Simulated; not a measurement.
# GaH2F: a few steps of dynamics

Aim: follow GaH2F for 15 steps with a Nosé-Hoover thermostat (700 K) and see how far bonds stretch and how energy moves between motion and potential.

Computed with an electronic-structure code, Gaussian basis. Level: BLYP/6-31G* with D4 dispersion.

## 1. Structure used throughout

The geometry comes from an earlier relaxation with PBE0-D4 in a triple-zeta def2 set; it is a stationary point.

4 atoms, charge 0, spin multiplicity 1.

Atoms are counted from 1 here; the program's logs count them from 0.

Bond lengths: Ga1–H2 1.556 Å, Ga1–H3 1.556 Å, Ga1–F4 1.759 Å. Angles: H2–Ga1–H3 132.3°, H2–Ga1–F4 113.8°, H3–Ga1–F4 113.8°.

## 2. The run

in.yaml reads:

```yaml
crystal:
  periodic: [false, false, false]
  atoms:
    - {symbol: Ga, position_ang: [0.064658, 0.107570, -0.000269]}
    - {symbol: H, position_ang: [1.607926, -0.086837, 0.014588]}
    - {symbol: H, position_ang: [-0.831079, 1.379179, -0.019011]}
    - {symbol: F, position_ang: [-0.841515, -1.399911, 0.004681]}
basis:
  gaussian: {orbitals: "6-31G*"}
hamiltonian: {xc: {name: BLYP}, dispersion: d4}
md: {timestep: 1 fs, n_steps: 15, ensemble: nvt_nose_hoover, temperature: 700, initial_velocities: maxwell_boltzmann, seed: 118}
scf: {omitted_lower_state_checks: [starts]}
```

Command:

```bash
$ dft run in.yaml --threads 4 --pin off --events-out ev --progress --plain --max-ram 3916MiB
```

Log, cut to the lines that bear on the results:

```text
Functional definition: BLYP
  name "BLYP"
  cite "Becke, Phys. Rev. A 38, 3098 (1988) doi:10.1103/PhysRevA.38.3098"
  cite "Lee, Yang & Parr, Phys. Rev. B 37, 785 (1988) doi:10.1103/PhysRevB.37.785"
[...]
612 factors; their error is unknown
[...]
mean field -55122.00014585 eV, -2025.6961423262 hartree, gradient 3.9e-6 eV, S^2 0.000000; 0 other end points of the search recorded, 0 dependent functions left out
[...]
reference -55122.00045826 eV, -2025.6961538070 hartree; 21, 21 occupied and 33, 33 virtual orbitals, 612 factors
md step     0: t =     0.00 fs  T =   700.0 K  F+E_penalty+E_count = -55122.08660468 eV  E_kin = 0.180964 eV  conserved = -55121.90564068 eV  (23 SCF iters)
[...]
md step     4: t =     4.00 fs  T =   347.8 K  F+E_penalty+E_count = -55121.99276407 eV  E_kin = 0.089902 eV  conserved = -55121.90287793 eV  (26 SCF iters, 3 dispersion substeps)
[...]
md step     8: t =     8.00 fs  T =   358.5 K  F+E_penalty+E_count = -55121.99607176 eV  E_kin = 0.092683 eV  conserved = -55121.90352048 eV  (23 SCF iters, 3 dispersion substeps)
[...]
md step    12: t =    12.00 fs  T =   316.8 K  F+E_penalty+E_count = -55121.98608374 eV  E_kin = 0.081901 eV  conserved = -55121.90465133 eV  (26 SCF iters, 3 dispersion substeps)
[...]
md step    14: t =    14.00 fs  T =    51.6 K  F+E_penalty+E_count = -55121.91453451 eV  E_kin = 0.013345 eV  conserved = -55121.90174932 eV  (25 SCF iters, 3 dispersion substeps)
[...]
md step    15: t =    15.00 fs  T =    71.0 K  F+E_penalty+E_count = -55121.91982750 eV  E_kin = 0.018358 eV  conserved = -55121.90205056 eV  (12 SCF iters, 3 dispersion substeps)
Total energy: -55121.92014067 eV, -2025.6932021902 hartree
Atom 0 at     0.071454     0.119394     0.007672 Å, force     0.625103    -2.173525    -0.520369 eV/Å
Atom 1 at     1.623034    -0.080161    -0.201025 Å, force    -0.005451    -0.020378     0.285841 eV/Å
Atom 2 at    -0.813457     1.268071    -0.200876 Å, force    -1.099306     1.544787     0.035907 eV/Å
Atom 3 at    -0.868192    -1.437763    -0.003373 Å, force     0.479655     0.649117     0.198621 eV/Å
Dipole moment:     0.210692     0.400551     0.080796 e Å
Checks for a lower state left out: starts
```

Wall time 4.7 s (4 threads of Arm Neoverse V1, shared host).

## 3. Frames and traces

Step by step, with energies from the first frame:

```csv
time (fs),T (K),potential (meV),conserved (meV),Ga1–H3 (Å)
0.0,700,0.0,0.00,1.556
1.0,693,2.2,0.47,1.600
2.0,600,27.3,1.38,1.642
3.0,469,62.0,2.22,1.677
4.0,348,93.8,2.76,1.702
5.0,270,114.2,2.99,1.715
6.0,250,119.3,2.95,1.714
7.0,286,109.9,2.66,1.700
8.0,359,90.5,2.12,1.675
9.0,436,69.7,1.37,1.639
10.0,476,58.8,0.61,1.597
11.0,439,68.2,0.31,1.552
12.0,317,100.5,0.99,1.510
13.0,157,143.5,2.58,1.479
14.0,52,172.1,3.89,1.462
15.0,71,166.8,3.59,1.465
```

Positions (Å) and forces (eV/Å) at 15.0 fs:

```xyz
4

Ga    0.071    0.119    0.008    0.625   -2.174   -0.520
H     1.623   -0.080   -0.201   -0.005   -0.020    0.286
H    -0.813    1.268   -0.201   -1.099    1.545    0.036
F    -0.868   -1.438   -0.003    0.480    0.649    0.199
```

## 4. Outcome

| quantity | value |
| --- | --- |
| length | 15 steps of 1.0 fs |
| temperature, first and last frame | 700, 71 K |
| temperature, second half | mean 288 K, from 52 to 476 K |
| swing of the potential | 172 meV |
| largest change of the conserved energy | 3.89 meV |
| range of Ga1–H3 | 1.462 to 1.715 Å |

In words: From 700 K at the start the temperature swings between 52 and 700 K: with 4 atoms it has no steady value yet; energy flows between kinetic and potential parts, and any thermostat adds or takes heat. The conserved energy moves by 3.89 meV, 2.3 % of the potential's swing, so the step is short enough for this stretch. Ga1–H3 swings most, by 0.25 Å; no bond breaks. A run of 15 fs gives no averages.
